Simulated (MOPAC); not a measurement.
# C3H6S3 (1,3,5-trithiane): MNDO

Aim: the adiabatic ionisation energy of C3H6S3 (1,3,5-trithiane) at MNDO, from 2 runs. 

The calculation is run with MOPAC 23.2.5.

3 further runs of the same task are left out: 3 set aside as unsound or not needed.

**Experimental background.**

CRC Handbook of Chemistry and Physics quotes, for the gas at 298.15 K: heat of formation 19.1 kcal/mol.

The results are compared with them further down.

## 1. The structure to begin with

C3H6S3: 12 atoms, total charge 0, spin state singlet. SMILES: `C1SCSCS1`. All atoms were displaced at random from a relaxed shape. The run starts from this shape.

Bond lengths: C1–S2 1.792 Å, S2–C3 1.825 Å, C3–S4 1.778 Å, S4–C5 1.803 Å, C1–S6 1.824 Å, C5–S6 1.825 Å, C1–H7 1.089 Å, C1–H8 1.069 Å, C3–H9 1.100 Å, C3–H10 1.089 Å, C5–H11 1.093 Å, C5–H12 1.113 Å. Some angles: C1–S2–C3 98.1°, S2–C1–S6 115.4°, S2–C3–S4 114.8°, C3–S4–C5 99.8°, S4–C5–S6 114.8°, C1–S6–C5 97.4°, S2–C1–H7 106.1°, S2–C1–H8 109.1°, S6–C1–H7 105.4°, S6–C1–H8 110.0°.

## 2. A structure relaxation at MNDO

Input file calc.mop:

```
MNDO GNORM=0.02 MULLIK CYCLES=300 SINGLET DISP GRADIENTS AUX(PRECISION=6) THREADS=1
1,3,5-trithiane

C     -1.356582 +1    -0.713147 +1     0.386780 +1
S     -0.959014 +1    -0.943028 +1    -1.344888 +1
C      0.805669 +1    -0.484972 +1    -1.268024 +1
S      1.116808 +1     1.220856 +1    -0.873346 +1
C      0.494360 +1     1.262137 +1     0.818128 +1
S     -1.306164 +1     1.011898 +1     0.978335 +1
H     -2.392228 +1    -1.029761 +1     0.503642 +1
H     -0.706273 +1    -1.321149 +1     0.979079 +1
H      1.301511 +1    -1.122960 +1    -0.521995 +1
H      1.222658 +1    -0.672207 +1    -2.256871 +1
H      0.722054 +1     2.245965 +1     1.236611 +1
H      0.997309 +1     0.460944 +1     1.404742 +1
```

Run with:

```sh
mopac calc.mop
```

calc.out:

```text
MOPAC v23.2.5
MNDO CALCULATION RESULTS
[...]
 *  GNORM      - EXIT WHEN GRADIENT NORM DROPS BELOW 0.020
[...]
           Empirical Formula: C3 H6 S3  =    12 atoms
      MOLECULAR POINT GROUP   :   C1
[...]
 CYCLE:     1 TIME:   0.000 TIME LEFT:  2.00D  GRAD.:   176.409 HEAT:  8.653310
[...]
 CYCLE:    57 TIME:   0.008 TIME LEFT:  2.00D  GRAD.:     0.030 HEAT: -9.922356
[...]
     SCF FIELD WAS ACHIEVED
[...]
                              SUM =         -9.92236 KCAL/MOL = FINAL HEAT OF FORMATION
          TOTAL ENERGY            =      -1155.83266 EV
          ELECTRONIC ENERGY       =      -4224.88592 EV
          CORE-CORE REPULSION     =       3069.05326 EV
          COSMO AREA              =        143.37 SQUARE ANGSTROMS
          COSMO VOLUME            =        144.07 CUBIC ANGSTROMS
          GRADIENT NORM           =          0.03002          =       0.00866 PER ATOM
          IONIZATION POTENTIAL    =         10.022363 EV
          HOMO LUMO ENERGIES (EV) =        -10.022  0.882
          NO. OF FILLED LEVELS    =         18
          MOLECULAR WEIGHT        =        138.2604         POINT GROUP:  C3v
[...]
                             CARTESIAN COORDINATES
   1    C       -1.427811914    -0.675225163     0.357178289
   2    S       -0.882493989    -0.955841355    -1.259957108
   3    C        0.773642922    -0.461263635    -1.322863827
   4    S        1.122194230     1.149491959    -0.798166559
   5    C        0.463322197     1.311780513     0.792696228
   6    S       -1.211351545     0.923112199     0.981481460
   7    H       -2.523659332    -0.855817335     0.347866884
   8    H       -0.980320750    -1.421070667     1.047827302
   9    H        1.412172396    -1.188902336    -0.778481025
  10    H        1.067447504    -0.506310322    -2.393039925
  11    H        0.561566002     2.385813532     1.058126301
  12    H        1.074738592     0.738492156     1.521444477
[...]
              NET ATOMIC CHARGES AND DIPOLE CONTRIBUTIONS
  ATOM NO.   TYPE          CHARGE      No. of ELECS.   s-Pop       p-Pop
    1          C          -0.201437        4.2014     1.26850     2.93293
    2          S           0.089766        5.9102     1.82691     4.08333
    3          C          -0.201403        4.2014     1.26851     2.93289
    4          S           0.089774        5.9102     1.82690     4.08333
    5          C          -0.201422        4.2014     1.26851     2.93291
    6          S           0.089818        5.9102     1.82691     4.08328
    7          H           0.079112        0.9209     0.92089
    8          H           0.032532        0.9675     0.96747
    9          H           0.032526        0.9675     0.96747
   10          H           0.079103        0.9209     0.92090
   11          H           0.079122        0.9209     0.92088
   12          H           0.032509        0.9675     0.96749
 DIPOLE           X         Y         Z       TOTAL
 POINT-CHG.    -0.339     0.409    -0.392     0.660
 HYBRID         1.347    -1.624     1.559     2.623
 SUM            1.007    -1.215     1.167     1.963
[...]
 * JOB ENDED NORMALLY *
[...]
```

It took 0.18 s on 1 thread of Arm Neoverse V2, shared host.

Step by step:

```
step  energy from the first frame kept (eV)  largest force (eV/Å)
   0                                 0.0000                3.8886
   3                                -0.5970                1.4705
   6                                -0.6612                0.5352
   9                                -0.6974                0.6483
  12                                -0.7494                0.2647
  15                                -0.7980                0.2717
  18                                -0.8030                0.1347
  21                                -0.8044                0.0380
  24                                -0.8046                0.0206
  27                                -0.8052                0.0359
  30                                -0.8055                0.0076
  33                                -0.8055                0.0043
  36                                -0.8055                0.0023
  39                                -0.8055                0.0026
  42                                -0.8055                0.0022
  45                                -0.8055                0.0008
  48                                -0.8055                0.0107
  51                                -0.8055                0.0010
  54                                -0.8055                0.0109
  56                                -0.8055                0.0006
```

After the run. Bond lengths: C1–S2 1.730 Å, S2–C3 1.730 Å, C3–S4 1.730 Å, S4–C5 1.730 Å, C1–S6 1.730 Å, C5–S6 1.730 Å, C1–H7 1.111 Å, C1–H8 1.111 Å, C3–H9 1.111 Å, C3–H10 1.111 Å, C5–H11 1.111 Å, C5–H12 1.111 Å. Some angles: C1–S2–C3 106.8°, S2–C1–S6 116.6°, S2–C3–S4 116.6°, C3–S4–C5 106.8°, S4–C5–S6 116.6°, C1–S6–C5 106.8°, S2–C1–H7 106.1°, S2–C1–H8 110.2°, S6–C1–H7 106.1°, S6–C1–H8 110.2°.

## 3. The doublet cation: a geometry optimisation at MNDO

Input file run.mop:

```
GNORM=0.05 CYCLES=300 DISP CHARGE=1 MNDO AUX(PRECISION=6) THREADS=1


C     -1.427812 1    -0.675225 1     0.357178 1
S     -0.882494 1    -0.955841 1    -1.259957 1
C      0.773643 1    -0.461264 1    -1.322864 1
S      1.122194 1     1.149492 1    -0.798167 1
C      0.463322 1     1.311781 1     0.792696 1
S     -1.211352 1     0.923112 1     0.981481 1
H     -2.523659 1    -0.855817 1     0.347867 1
H     -0.980321 1    -1.421071 1     1.047827 1
H      1.412172 1    -1.188902 1    -0.778481 1
H      1.067448 1    -0.506310 1    -2.393040 1
H      0.561566 1     2.385814 1     1.058126 1
H      1.074739 1     0.738492 1     1.521444 1
```

Run with:

```sh
mopac run.mop
```

run.out (excerpt; [...] marks lines left out):

```text
MOPAC v23.2.5
MNDO CALCULATION RESULTS
[...]
 *  GNORM      - EXIT WHEN GRADIENT NORM DROPS BELOW 0.050
[...]
           Empirical Formula: C3 H6 S3  =    12 atoms
      MOLECULAR POINT GROUP   :   C3v
[...]
 CYCLE:     1 TIME:   0.008 TIME LEFT:  2.00D  GRAD.:    21.315 HEAT:  209.0645
[...]
 CYCLE:    36 TIME:   0.008 TIME LEFT:  2.00D  GRAD.:     0.041 HEAT:  208.4303
[...]
     SCF FIELD WAS ACHIEVED
[...]
                              SUM =        208.43032 KCAL/MOL = FINAL HEAT OF FORMATION
          TOTAL ENERGY            =      -1146.36399 EV
          ELECTRONIC ENERGY       =      -4216.04382 EV
          CORE-CORE REPULSION     =       3069.67983 EV
          COSMO AREA              =        143.15 SQUARE ANGSTROMS
          COSMO VOLUME            =        144.21 CUBIC ANGSTROMS
          GRADIENT NORM           =          0.04119          =       0.01189 PER ATOM
          IONIZATION POTENTIAL    =         14.642032 EV
          ALPHA SOMO LUMO (EV)    =        -14.658 -5.886
          BETA  SOMO LUMO (EV)    =        -14.642 -8.849
          NO. OF ALPHA ELECTRONS  =         18
          NO. OF BETA  ELECTRONS  =         17
          MOLECULAR WEIGHT        =        138.2604         POINT GROUP:  Cs
[...]
                             CARTESIAN COORDINATES
[...]
              NET ATOMIC CHARGES AND DIPOLE CONTRIBUTIONS
  ATOM NO.   TYPE          CHARGE      No. of ELECS.   s-Pop       p-Pop
    1          C          -0.280542        4.2805     1.27974     3.00080
    2          S           0.247895        5.7521     1.85040     3.90171
    3          C          -0.343960        4.3440     1.29395     3.05001
    4          S           0.758534        5.2415     1.85638     3.38509
    5          C          -0.343941        4.3439     1.29395     3.04999
    6          S           0.247997        5.7520     1.85040     3.90160
    7          H           0.134095        0.8659     0.86591
    8          H           0.074378        0.9256     0.92562
    9          H           0.110787        0.8892     0.88921
   10          H           0.142008        0.8580     0.85799
   11          H           0.142024        0.8580     0.85798
   12          H           0.110725        0.8893     0.88927
 DIPOLE           X         Y         Z       TOTAL
[...]
                    (S**2)  =    0.758001
[...]
 * JOB ENDED NORMALLY *
[...]
```

Run time: 0.16 s. Hardware: 1 thread of Arm Neoverse V2, shared host.

Step by step:

```
step  energy from the first frame kept (eV)  largest force (eV/Å)
   0                                 0.0000                0.4490
   2                                -0.0119                0.3933
   4                                -0.0165                0.4444
   6                                -0.0218                0.1480
   8                                -0.0233                0.0712
  10                                -0.0243                0.1066
  12                                -0.0250                0.0611
  14                                -0.0257                0.0991
  16                                -0.0268                0.0590
  18                                -0.0273                0.0314
  20                                -0.0274                0.0097
  22                                -0.0275                0.0053
  24                                -0.0275                0.0053
  26                                -0.0275                0.0055
  28                                -0.0275                0.0076
  30                                -0.0275                0.0058
  32                                -0.0275                0.0026
  34                                -0.0275                0.0012
  35                                -0.0275                0.0010
```

After the run. Bond lengths: C1–S2 1.733 Å, S2–C3 1.728 Å, C3–S4 1.741 Å, S4–C5 1.741 Å, C1–S6 1.733 Å, C5–S6 1.727 Å, C1–H7 1.114 Å, C1–H8 1.110 Å, C3–H9 1.115 Å, C3–H10 1.115 Å, C5–H11 1.115 Å, C5–H12 1.115 Å. Some angles: C1–S2–C3 105.5°, S2–C1–S6 114.1°, S2–C3–S4 116.4°, C3–S4–C5 106.2°, S4–C5–S6 116.4°, C1–S6–C5 105.5°, S2–C1–H7 106.0°, S2–C1–H8 111.8°, S6–C1–H7 106.0°, S6–C1–H8 111.8°.

## 4. Outcome

At MNDO:

```
                                                               quantity           value
                                   run 1, MNDO: total energy at the end    -42.47607 Eh
                                             run 1, MNDO: dipole moment          1.96 D
                                               run 1, MNDO: HOMO energy       -10.02 eV
                                               run 1, MNDO: LUMO energy         0.88 eV
                                             run 1, MNDO: HOMO–LUMO gap        10.90 eV
                                         run 1, MNDO: heat of formation   -9.9 kcal/mol
                                doublet cation: total energy at the end    -42.12810 Eh
                             doublet cation: HOMO energy (over α and β)       -14.64 eV
                             doublet cation: LUMO energy (over α and β)        -8.85 eV
                                      doublet cation: heat of formation  208.4 kcal/mol
                                                   doublet cation: ⟨S²⟩           0.758
adiabatic ionisation energy (to the doublet cation, no zero-point term)        9.469 eV
```

The adiabatic ionisation energy (to the doublet cation, no zero-point term) is 9.47 eV (218 kcal/mol). The optimisation (run 1, MNDO) took 56 steps and changed the energy by -0.806 eV. Mulliken charges (run 1, MNDO) run from -0.31 on C1 to +0.12 on H11. The measured heat of formation at 298 K is 19.1 kcal/mol (CRC Handbook of Chemistry and Physics); the method is off by -29.0 kcal/mol. The optimisation (doublet cation) took 35 steps and changed the energy by -0.028 eV.
